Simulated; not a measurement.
Spinel CdIn2S4, treated with LDA (PAW).

Run with plane-wave cutoff 520 eV, 6×6×6 k mesh, Fermi–Dirac smearing 0.01 eV, scalar-relativistic PAW data made under PBE.

Shape and atoms are relaxed at each volume.

Pressure at four volumes; x = ln(V/22.151 Å³). One pressure is withheld.

```tsv
V (Å³/atom)	x	P (GPa)
21.265	-0.0408	?
21.708	-0.0202	1.67
22.151	0.0000	0.00
23.038	0.0393	-2.81
```

Problem. Pass a parabola P(x) through the three rows shown, estimate the bulk modulus and its pressure derivative near zero pressure, and predict the withheld pressure.

Solution. Slopes between the rows: (0.00 − (1.67))/(0.0000 − (-0.0202)) = -82.67 and (-2.81 − (0.00))/(0.0393 − (0.0000)) = -71.50 GPa. Their difference over the span 0.0595 is c = 11.17/0.0595 = 187.7 GPa, so P(x) = 1.67 + (-82.67)(x − (-0.0202)) + 187.7 (x − (-0.0202))(x − (0.0000)). At the middle row B = −dP/dx = −[-82.67 + 187.7 × 0.0202] = 78.9 GPa, and B′ = dB/dP = 2c/B = 4.8. At x = -0.0408 the parabola gives 3.53 GPa; the run gives 3.54 GPa. The Birch–Murnaghan fit to the energies at all volumes has B0 = 78.7 GPa and B′ = 4.8.

Measured, for comparison: bulk modulus 78 GPa (temperature not stated, not corrected to a static lattice, high-pressure X-ray diffraction (their note d); as tabulated in Krasnenko and Brik (2014), arXiv:1310.3228). Computed less measured: bulk modulus +0.9 %. A static lattice is as a rule a little smaller and stiffer than an uncorrected measurement, which can account for part of this in the bulk modulus.

Spin–orbit coupling is not included.

The program is a quantum-chemistry and plane-wave code.
